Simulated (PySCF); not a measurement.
**C6H12: fields and orbitals**

Aim: take C6H12 and probe its ring current by NICS.

Method: levels as typed in each script, gas phase, geometry from GFN2-xTB; program: PySCF 2.14.0.

**1. Where the work starts**

18 atoms, charge 0, spin multiplicity 1.

Bond lengths: C1–C2 1.526 Å, C1–C6 1.526 Å, C1–H7 1.093 Å, C1–H8 1.092 Å, C2–C3 1.526 Å, C2–H9 1.092 Å, C2–H10 1.093 Å, C3–C4 1.526 Å, C3–H11 1.093 Å, C3–H12 1.092 Å, C4–C5 1.526 Å, C4–H13 1.092 Å, C4–H14 1.093 Å, C5–C6 1.526 Å, C5–H15 1.092 Å, C5–H16 1.093 Å, C6–H17 1.093 Å, C6–H18 1.092 Å. Angles: C2–C1–C6 110.5°, C2–C1–H7 109.3°, C2–C1–H8 109.9°, C6–C1–H7 109.3°, C6–C1–H8 109.9°, H7–C1–H8 107.8°, C1–C2–C3 110.5°, C1–C2–H9 109.9°, C1–C2–H10 109.3°, C3–C2–H9 109.9°, C3–C2–H10 109.3°, H9–C2–H10 107.8°, C2–C3–C4 110.5°, C2–C3–H11 109.3°, C2–C3–H12 109.9°, C4–C3–H11 109.3°, C4–C3–H12 109.9°, H11–C3–H12 107.8° and more.

As a file:

```xyz
18
charge 0, multiplicity 1
C     1.37458   -0.45308    0.24161
C     1.07968    0.96387   -0.24161
C    -0.29491    1.41696    0.24161
C    -1.37457    0.45309   -0.24161
C    -1.07967   -0.96388    0.24161
C     0.29490   -1.41696   -0.24161
H     1.40555   -0.46326    1.33381
H     2.35229   -0.77531   -0.12360
H     1.84765    1.64942    0.12360
H     1.10402    0.98556   -1.33381
H    -0.30158    1.44887    1.33381
H    -0.50470    2.42480   -0.12360
H    -2.35226    0.77540    0.12360
H    -1.40553    0.46333   -1.33381
H    -1.84759   -1.64948   -0.12360
H    -1.10397   -0.98561    1.33381
H     0.30151   -1.44889   -1.33381
H     0.50461   -2.42482    0.12360
```

**2. Ring currents (B3LYP/def2-svp)**

Contents of input.py:

```python
import numpy as np
from pyscf import gto, scf, dft
from pyscf.prop import nmr
from pyscf.data import nist

def solve(mol, dm0=None, hcore=None):
    mf = (dft.UKS if mol.spin else dft.RKS)(mol, xc='b3lyp')
    mf.grids.level = 3
    mf.conv_tol, mf.max_cycle = 1e-8, 80
    if hcore is not None:
        mf.get_hcore = lambda *args: hcore
    mf.kernel(dm0)
    if not mf.converged:
        mf = mf.newton().run(mf.mo_coeff, mf.mo_occ, max_cycle=30)
    assert mf.converged, 'SCF not converged'
    return mf

mol = gto.M(atom='''
C      1.37458    -0.45308     0.24161
C      1.07968     0.96387    -0.24161
C     -0.29491     1.41696     0.24161
C     -1.37457     0.45309    -0.24161
C     -1.07967    -0.96388     0.24161
C      0.29490    -1.41696    -0.24161
H      1.40555    -0.46326     1.33381
H      2.35229    -0.77531    -0.12360
H      1.84765     1.64942     0.12360
H      1.10402     0.98556    -1.33381
H     -0.30158     1.44887     1.33381
H     -0.50470     2.42480    -0.12360
H     -2.35226     0.77540     0.12360
H     -1.40553     0.46333    -1.33381
H     -1.84759    -1.64948    -0.12360
H     -1.10397    -0.98561     1.33381
H      0.30151    -1.44889    -1.33381
H      0.50461    -2.42482     0.12360
''', basis='def2-svp', charge=0, spin=0, verbose=4)
mf = solve(mol)
vxc = nmr.rks.get_vxc_giao  # smaller grid blocks
nmr.rks.get_vxc_giao = lambda *a, **k: vxc(*a, **{**k, 'max_memory': 300})
calc = nmr.RKS(mf)
calc.cphf = True
nuclei = calc.kernel()
mo1 = calc.mo10
# ring centres and points 1 angstrom above and below them
points = np.array([
    [0.0000, -0.0000, 0.0000],
    [0.0000, -0.0000, 1.0000],
    [0.0000, 0.0000, -1.0000],
]) / nist.BOHR
mol.atom_coord = lambda i, unit='Bohr': points[i]
idx = range(len(points))
sigma = (calc.dia(shielding_nuc=idx) + calc.para(mo10=mo1, shielding_nuc=idx)[0]) * nist.ALPHA**2 * 1e6
for p, t in zip(points, sigma):
    print('NICS at %8.4f %8.4f %8.4f  %8.2f ppm' % (*(p * nist.BOHR), -t.trace() / 3))
occ = mf.mo_coeff[:, mf.mo_occ > 0]
dm1 = np.array([mf.mo_coeff @ (2 * x) @ occ.T for x in mo1])
np.savez('result.npz', sigma=sigma, nuclei=nuclei, dm0=mf.make_rdm1(), dm1=dm1, e=mf.e_tot, eps=mf.mo_energy, occ=mf.mo_occ)
```

The run is started by

```bash
$ OMP_NUM_THREADS=1 python input.py
```

Log:

```text
[ENV] PYSCF_TMPDIR <dir>
[ENV] PYSCF_MAX_MEMORY 1375
[INPUT] verbose = 4
[INPUT] num. atoms = 18
[INPUT] num. electrons = 48
[INPUT] charge = 0
[INPUT] spin (= nelec alpha-beta = 2S) = 0
[INPUT] symmetry False subgroup None
[INPUT] Mole.unit = angstrom
[INPUT] Symbol           X                Y                Z      unit          X                Y                Z       unit  Magmom
[INPUT]  1 C      1.374580000000  -0.453080000000   0.241610000000 AA    2.597579736305  -0.856197112518   0.456576728956 Bohr   0.0
[INPUT]  2 C      1.079680000000   0.963870000000  -0.241610000000 AA    2.040299502170   1.821450319685  -0.456576728956 Bohr   0.0
[INPUT]  3 C     -0.294910000000   1.416960000000   0.241610000000 AA   -0.557299131395   2.677666329464   0.456576728956 Bohr   0.0
[INPUT]  4 C     -1.374570000000   0.453090000000  -0.241610000000 AA   -2.597560839043   0.856216009779  -0.456576728956 Bohr   0.0
[INPUT]  5 C     -1.079670000000  -0.963880000000   0.241610000000 AA   -2.040280604909  -1.821469216946   0.456576728956 Bohr   0.0
[INPUT]  6 C      0.294900000000  -1.416960000000  -0.241610000000 AA    0.557280234134  -2.677666329464  -0.456576728956 Bohr   0.0
[INPUT]  7 H      1.405550000000  -0.463260000000   1.333810000000 AA    2.656104554382  -0.875434524466   2.520535602206 Bohr   0.0
[INPUT]  8 H      2.352290000000  -0.775310000000  -0.123600000000 AA    4.445183865553  -1.465123561637  -0.233570148996 Bohr   0.0
[INPUT]  9 H      1.847650000000   1.649420000000   0.123600000000 AA    3.491552474053   3.116952064380   0.233570148996 Bohr   0.0
[INPUT] 10 H      1.104020000000   0.985560000000  -1.333810000000 AA    2.086295436042   1.862438479326  -2.520535602206 Bohr   0.0
[INPUT] 11 H     -0.301580000000   1.448870000000   1.333810000000 AA   -0.569903604646   2.737967490099   2.520535602206 Bohr   0.0
[INPUT] 12 H     -0.504700000000   2.424800000000  -0.123600000000 AA   -0.953744775068   4.582207906845  -0.233570148996 Bohr   0.0
[INPUT] 13 H     -2.352260000000   0.775400000000   0.123600000000 AA   -4.445127173769   1.465293636988   0.233570148996 Bohr   0.0
[INPUT] 14 H     -1.405530000000   0.463330000000  -1.333810000000 AA   -2.656066759860   0.875566805295  -2.520535602206 Bohr   0.0
[INPUT] 15 H     -1.847590000000  -1.649480000000  -0.123600000000 AA   -3.491439090485  -3.117065447948  -0.233570148996 Bohr   0.0
[INPUT] 16 H     -1.103970000000  -0.985610000000   1.333810000000 AA   -2.086200949736  -1.862532965633   2.520535602206 Bohr   0.0
[INPUT] 17 H      0.301510000000  -1.448890000000  -1.333810000000 AA    0.569771323818  -2.738005284621  -2.520535602206 Bohr   0.0
[INPUT] 18 H      0.504610000000  -2.424820000000   0.123600000000 AA    0.953574699717  -4.582245701368   0.233570148996 Bohr   0.0

nuclear repulsion = 257.469492323428
number of shells = 72
number of NR pGTOs = 228
number of NR cGTOs = 144
basis = def2-svp
ecp = {}

******** <class 'pyscf.dft.rks.RKS'> ********
method = RKS
initial guess = minao
damping factor = 0
level_shift factor = 0
DIIS = <class 'pyscf.scf.diis.CDIIS'>
diis_start_cycle = 1
diis_space = 8
diis_damp = 0
SCF conv_tol = 1e-08
SCF conv_tol_grad = None
SCF max_cycles = 80
direct_scf = True
direct_scf_tol = 1e-13
XC library pyscf.dft.libxc version 7.0.0
    S. Lehtola, C. Steigemann, M. J.T. Oliveira, and M. A.L. Marques.,  SoftwareX 7, 1–5 (2018)
XC functionals = b3lyp
    P. J. Stephens, F. J. Devlin, C. F. Chabalowski, and M. J. Frisch.,  J. Phys. Chem. 98, 11623 (1994)
radial grids:
    Treutler-Ahlrichs [JCP 102, 346 (1995); DOI:10.1063/1.469408] (M4) radial grids

becke partition: Becke, JCP 88, 2547 (1988); DOI:10.1063/1.454033
pruning grids: <function nwchem_prune at 0xfa34e4303100>
grids dens level: 3
symmetrized grids: False
atomic radii adjust function: <function treutler_atomic_radii_adjust at 0xfa34e4303060>
small_rho_cutoff = 0
Set gradient conv threshold to 0.0001
Initial guess from minao.
tot grids = 202408
init E= -236.136515625093
  HOMO = -0.356428080220496  LUMO = 0.00544624134217697  gap/eV = 9.84710
cycle= 1 E= -235.650460980778  delta_E= 0.486  |g|= 0.443  |ddm|= 4.22
  HOMO = -0.219740900490791  LUMO = 0.0801367686789964  gap/eV = 8.16009
cycle= 2 E= -235.617375312894  delta_E= 0.0331  |g|= 0.583  |ddm|= 1.19
  HOMO = -0.294061350127085  LUMO = 0.0553511511043094  gap/eV = 9.50800
cycle= 3 E= -235.708575058679  delta_E= -0.0912  |g|= 0.0424  |ddm|= 0.656
  HOMO = -0.295462962476849  LUMO = 0.0547681303037906  gap/eV = 9.53027
cycle= 4 E= -235.7089771833  delta_E= -0.000402  |g|= 0.00747  |ddm|= 0.0765
  HOMO = -0.295495863032507  LUMO = 0.0547013800349245  gap/eV = 9.52935
cycle= 5 E= -235.708991138023  delta_E= -1.4e-05  |g|= 0.000444  |ddm|= 0.0153
  HOMO = -0.295506624047766  LUMO = 0.054715665445443  gap/eV = 9.53003
cycle= 6 E= -235.708991193038  delta_E= -5.5e-08  |g|= 3.15e-05  |ddm|= 0.000652
  HOMO = -0.295503691016153  LUMO = 0.0547161993217977  gap/eV = 9.52997
cycle= 7 E= -235.708991193331  delta_E= -2.94e-10  |g|= 2.25e-06  |ddm|= 4.32e-05
  HOMO = -0.295503189586015  LUMO = 0.0547164570070322  gap/eV = 9.52996
Extra cycle  E= -235.708991193332  delta_E= -9.09e-13  |g|= 2.37e-06  |ddm|= 4.98e-06
converged SCF energy = -235.708991193332

******** <class 'pyscf.prop.nmr.rks.NMR'> for <class 'pyscf.dft.rks.RKS'> ********
gauge = GIAO
shielding for atoms range(0, 18)
Solving MO10 eq with CPHF.
CPHF conv_tol = 1e-09
CPHF max_cycle_cphf = 20

total shielding of atom 0 C
B_x [159.45217757   1.07373091   1.66876542]
B_y [  1.0749723  162.34430268  -0.54950413]
B_z [ -6.63730861   2.18863124 165.43329286]
dia-magnetic contribution
B_x [246.76131847   0.95806775   1.36163418]
B_y [  0.96387102 249.35527565  -0.45198483]
B_z [ -0.76297719   0.24915605 245.28702504]
para-magnetic contribution
B_x [-87.3091409    0.11566316   0.30713123]
B_y [  0.11110127 -87.01097297  -0.09751931]
B_z [ -5.87433142   1.93947519 -79.85373218]
occ part of para-magnetism
B_x [101.80895961  -5.29673818   1.52878973]
B_y [-5.31438234 87.46762156 -0.49611348]
B_z [ 11.30842127  -3.72661076 102.11097081]
vir part of para-magnetism
B_x [-189.11810051    5.41240134   -1.2216585 ]
B_y [   5.42548361 -174.47859453    0.39859417]
B_z [ -17.18275269    5.66608594 -181.96470299]

total shielding of atom 1 C
B_x [160.69594581  -1.78848125  -1.3070034 ]
B_y [ -1.78943447 161.10088898  -1.16591768]
B_z [  5.21550978   4.65632149 165.43675807]
dia-magnetic contribution
B_x [247.87853414  -1.59812684  -1.07081932]
B_y [ -1.60382865 248.24023904  -0.95560772]
B_z [  0.59901002   0.53007975 245.28535759]
para-magnetic contribution
B_x [-87.18258833  -0.19035441  -0.23618408]
B_y [ -0.18560582 -87.13935005  -0.21030996]
B_z [  4.61649976   4.12624174 -79.84859952]
occ part of para-magnetism
B_x [95.63780164  8.84767829 -1.19660174]
B_y [ 8.86335121 93.63112684 -1.07152894]
B_z [ -8.88224887  -7.92099483 102.11745061]
vir part of para-magnetism
B_x [-182.82038997   -9.0380327     0.96041766]
B_y [  -9.04895703 -180.7704769     0.86121898]
B_z [  13.49874863   12.04723657 -181.96605012]

total shielding of atom 2 C
B_x [162.54741722   0.71652979  -0.35712097]
B_y [  0.71671511 159.24107944   1.72135284]
B_z [  1.42570341  -6.84111333 165.43558827]
dia-magnetic contribution
B_x [249.53532685   0.63818143  -0.29215844]
B_y [  0.64356699 246.58057944   1.40434729]
B_z [ 1.66144597e-01 -7.96439389e-01  2.45281228e+02]
para-magnetic contribution
B_x [-8.69879096e+01  7.83483609e-02 -6.49625272e-02]
B_y [ 7.31481214e-02 -8.73395000e+01  3.17005549e-01]
B_z [  1.25955881  -6.04467394 -79.84563932]
occ part of para-magnetism
B_x [86.4706939  -3.54177691 -0.33025363]
B_y [ -3.55733839 102.80752669   1.57303425]
B_z [ -2.4322607   11.68328381 102.12980984]
...
total shielding of atom 10 H
B_x [28.76932209 -0.17602071 -0.87519134]
B_y [-0.1760377  29.57857544  4.20601786]
B_z [-0.61048889  2.9323542  33.90387638]
dia-magnetic contribution
B_x [28.00160436 -0.08901977 -0.66894743]
B_y [-0.08812446 28.40622251  3.21113734]
B_z [-1.39931311  6.72632837 40.70859623]
para-magnetic contribution
B_x [ 0.76771772 -0.08700094 -0.2062439 ]
B_y [-0.08791325  1.17235293  0.99488052]
B_z [ 0.78882422 -3.79397417 -6.80471984]
occ part of para-magnetism
B_x [ 0.96257873 -0.5407099  -0.41668638]
B_y [-0.54049294  3.44700128  2.00137475]
B_z [-3.24860779 15.60198305 16.6435755 ]
vir part of para-magnetism
B_x [-0.194861    0.45370897  0.21044247]
B_y [ 0.4525797  -2.27464835 -1.00649423]
B_z [  4.037432   -19.39595721 -23.44829535]

total shielding of atom 11 H
B_x [28.61370625 -1.61342852  0.27629418]
B_y [-1.61345891 36.02957907 -1.32658822]
B_z [ 0.31369113 -1.50667468 25.96081283]
dia-magnetic contribution
B_x [24.40939706 -3.7086498   0.69974147]
B_y [-3.70788441 41.45108023 -3.36244091]
B_z [ 1.0352197  -4.97721515 22.11569217]
para-magnetic contribution
B_x [ 4.2043092   2.09522128 -0.42344729]
B_y [ 2.09442551 -5.42150116  2.03585269]
B_z [-0.72152856  3.47054047  3.84512066]
occ part of para-magnetism
B_x [-7.41396616 -4.05782108  0.14043755]
B_y [-4.05912781 11.24217492 -0.67419206]
B_z [ 1.11800915 -5.36784427 -7.40459021]
vir part of para-magnetism
B_x [11.61827536  6.15304237 -0.56388484]
B_y [  6.15355332 -16.66367608   2.71004475]
B_z [-1.83953772  8.83838474 11.24971087]

total shielding of atom 12 H
B_x [35.57286684 -2.40470077 -1.28706443]
B_y [-2.40454167 29.07035465  0.42432485]
B_z [-1.46147362  0.48190471 25.96044002]
dia-magnetic contribution
B_x [40.40136703 -5.52558775 -3.26170565]
B_y [-5.52505671 25.45974009  1.07507704]
B_z [-4.82531498  1.59021842 22.11767074]
para-magnetic contribution
B_x [-4.8285002   3.12088698  1.97464122]
B_y [ 3.12051504  3.61061455 -0.65075219]
B_z [ 3.36384135 -1.10831371  3.84276928]
occ part of para-magnetism
B_x [10.0930187  -6.04988775 -0.65430563]
B_y [-6.05063082 -6.2653779   0.21560921]
B_z [-5.20986685  1.7175814  -7.40661085]
vir part of para-magnetism
B_x [-14.9215189    9.17077473   2.62894685]
B_y [ 9.17114586  9.87599245 -0.8663614 ]
B_z [ 8.5737082  -2.8258951  11.24938012]

total shielding of atom 13 H
B_x [29.52857513 -0.26241402  4.08018646]
B_y [-0.26256471 28.81921548 -1.34507521]
B_z [ 2.844897   -0.93804425 33.90351611]
dia-magnetic contribution
B_x [28.38196957 -0.13179527  3.11539115]
B_y [-0.13157351 28.02659613 -1.02808742]
B_z [ 6.52277056 -2.15177794 40.71019621]
para-magnetic contribution
B_x [ 1.14660556 -0.13061875  0.9647953 ]
B_y [-0.1309912   0.79261935 -0.31698779]
B_z [-3.67787356  1.21373369 -6.8066801 ]
occ part of para-magnetism
B_x [ 3.29322307 -0.80530837  1.9417426 ]
B_y [-0.80524488  1.11629775 -0.63968557]
B_z [15.13704398 -4.98860413 16.64142956]
vir part of para-magnetism
B_x [-2.14661751  0.67468963 -0.9769473 ]
B_y [ 0.67425369 -0.3236784   0.32269778]
B_z [-18.81491754   6.20233782 -23.44810966]

total shielding of atom 14 H
B_x [32.77848805  4.01803635  1.01082917]
B_y [ 4.0180351  31.86500679  0.90244507]
B_z [ 1.14789343  1.0250074  25.96082032]
dia-magnetic contribution
B_x [33.9801331   9.23387785  2.56252339]
B_y [ 9.23247989 31.88182681  2.28713658]
B_z [ 3.78967379  3.38398435 22.11610871]
para-magnetic contribution
B_x [-1.20164505 -5.2158415  -1.55169422]
B_y [-5.2144448  -0.01682002 -1.38469151]
B_z [-2.64178036 -2.35897696  3.84471161]
occ part of para-magnetism
B_x [ 3.06290333 10.10769356  0.51351846]
B_y [10.10839893  0.76457327  0.45905064]
B_z [ 4.09247167  3.651627   -7.40419853]
vir part of para-magnetism
B_x [ -4.26454837 -15.32353506  -2.06521269]
B_y [-15.32284373  -0.78139329  -1.84374216]
B_z [-6.73425203 -6.01060395 11.24891013]

total shielding of atom 15 H
B_x [29.2237158   0.43836583 -3.20477351]
B_y [ 0.43840487 29.12402169 -2.86114396]
B_z [-2.23447412 -1.99487384 33.90379362]
dia-magnetic contribution
B_x [28.22976252  0.21985478 -2.44737327]
B_y [ 0.22023706 28.17951577 -2.18544666]
B_z [-5.12321686 -4.57584432 40.70971695]
para-magnetic contribution
B_x [ 0.99395328  0.21851105 -0.75740024]
B_y [ 0.21816781  0.94450592 -0.6756973 ]
B_z [ 2.88874275  2.58097048 -6.80592333]
occ part of para-magnetism
B_x [ 2.35726659  1.34560098 -1.52483831]
B_y [ 1.34589331  2.05203423 -1.36133619]
B_z [-11.88916567 -10.61277477  16.64249292]
vir part of para-magnetism
B_x [-1.36331331 -1.12708993  0.76743807]
B_y [-1.1277255  -1.10752831  0.68563889]
B_z [ 14.77790842  13.19374525 -23.44841625]

total shielding of atom 16 H
B_x [28.76933263 -0.17612327 -0.87513839]
B_y [-0.17604369 29.57855346  4.2060486 ]
B_z [-0.61019777  2.93244914 33.90388937]
dia-magnetic contribution
B_x [28.00144218 -0.08880031 -0.6683507 ]
B_y [-0.08794482 28.40634963  3.21133096]
B_z [-1.39852352  6.72660673 40.70845694]
para-magnetic contribution
B_x [ 0.76789045 -0.08732296 -0.2067877 ]
B_y [-0.08809887  1.17220384  0.99471764]
B_z [ 0.78832575 -3.79415759 -6.80456757]
occ part of para-magnetism
B_x [ 0.96236171 -0.54007031 -0.41637743]
B_y [-0.54050592  3.44713123  2.00148698]
B_z [-3.24776287 15.60216714 16.64351607]
vir part of para-magnetism
B_x [-0.19447125  0.45274736  0.20958974]
B_y [ 0.45240704 -2.27492739 -1.00676933]
B_z [  4.03608862 -19.39632473 -23.44808364]

total shielding of atom 17 H
B_x [28.61359675 -1.61340938  0.27601181]
B_y [-1.61327755 36.02960253 -1.32666323]
B_z [ 0.31332507 -1.50675429 25.96074286]
dia-magnetic contribution
B_x [24.40895066 -3.70775597  0.69981243]
B_y [-3.70735257 41.45134097 -3.36245567]
B_z [ 1.03539366 -4.97714136 22.11547351]
para-magnetic contribution
B_x [ 4.20464609  2.09434659 -0.42380062]
B_y [ 2.09407501 -5.42173845  2.03579243]
B_z [-0.72206859  3.47038707  3.84526934]
occ part of para-magnetism
B_x [-7.41427064 -4.05741808  0.1400801 ]
B_y [-4.05808054 11.24244358 -0.67424427]
B_z [ 1.11719316 -5.36800529 -7.40452964]
vir part of para-magnetism
B_x [11.61891673  6.15176467 -0.56388072]
B_y [  6.15215555 -16.66418203   2.7100367 ]
B_z [-1.83926175  8.83839236 11.24979898]
NICS at   0.0000  -0.0000   0.0000     -1.09 ppm
NICS at   0.0000  -0.0000   1.0000     -1.68 ppm
NICS at   0.0000   0.0000  -1.0000     -1.68 ppm
```

It took 50 s on 1 thread of Arm Neoverse V2, shared host; peak memory 1.1 GiB.

**3. Post-processing**

NICS at and above the rings.

It is neither clearly shielded nor deshielded above its centre; in such a ring the values come largely from σ bonds and don't measure π aromaticity: NICS(0) = −1.1, NICS(1) = −1.7, NICS(1)zz = +3.4 ppm.

**4. Summary of results**

```
                                                     quantity     value
NICS(1)zz, 6-membered ring C1/C2/C3/C4/C5/C6 (B3LYP/def2-svp)  +3.4 ppm
```

**Reading.** The 6-membered ring C1/C2/C3/C4/C5/C6 is neither clearly shielded nor deshielded above its centre; in such a ring the values come largely from σ bonds and don't measure π aromaticity. All values hold at the given geometry, in the gas phase.
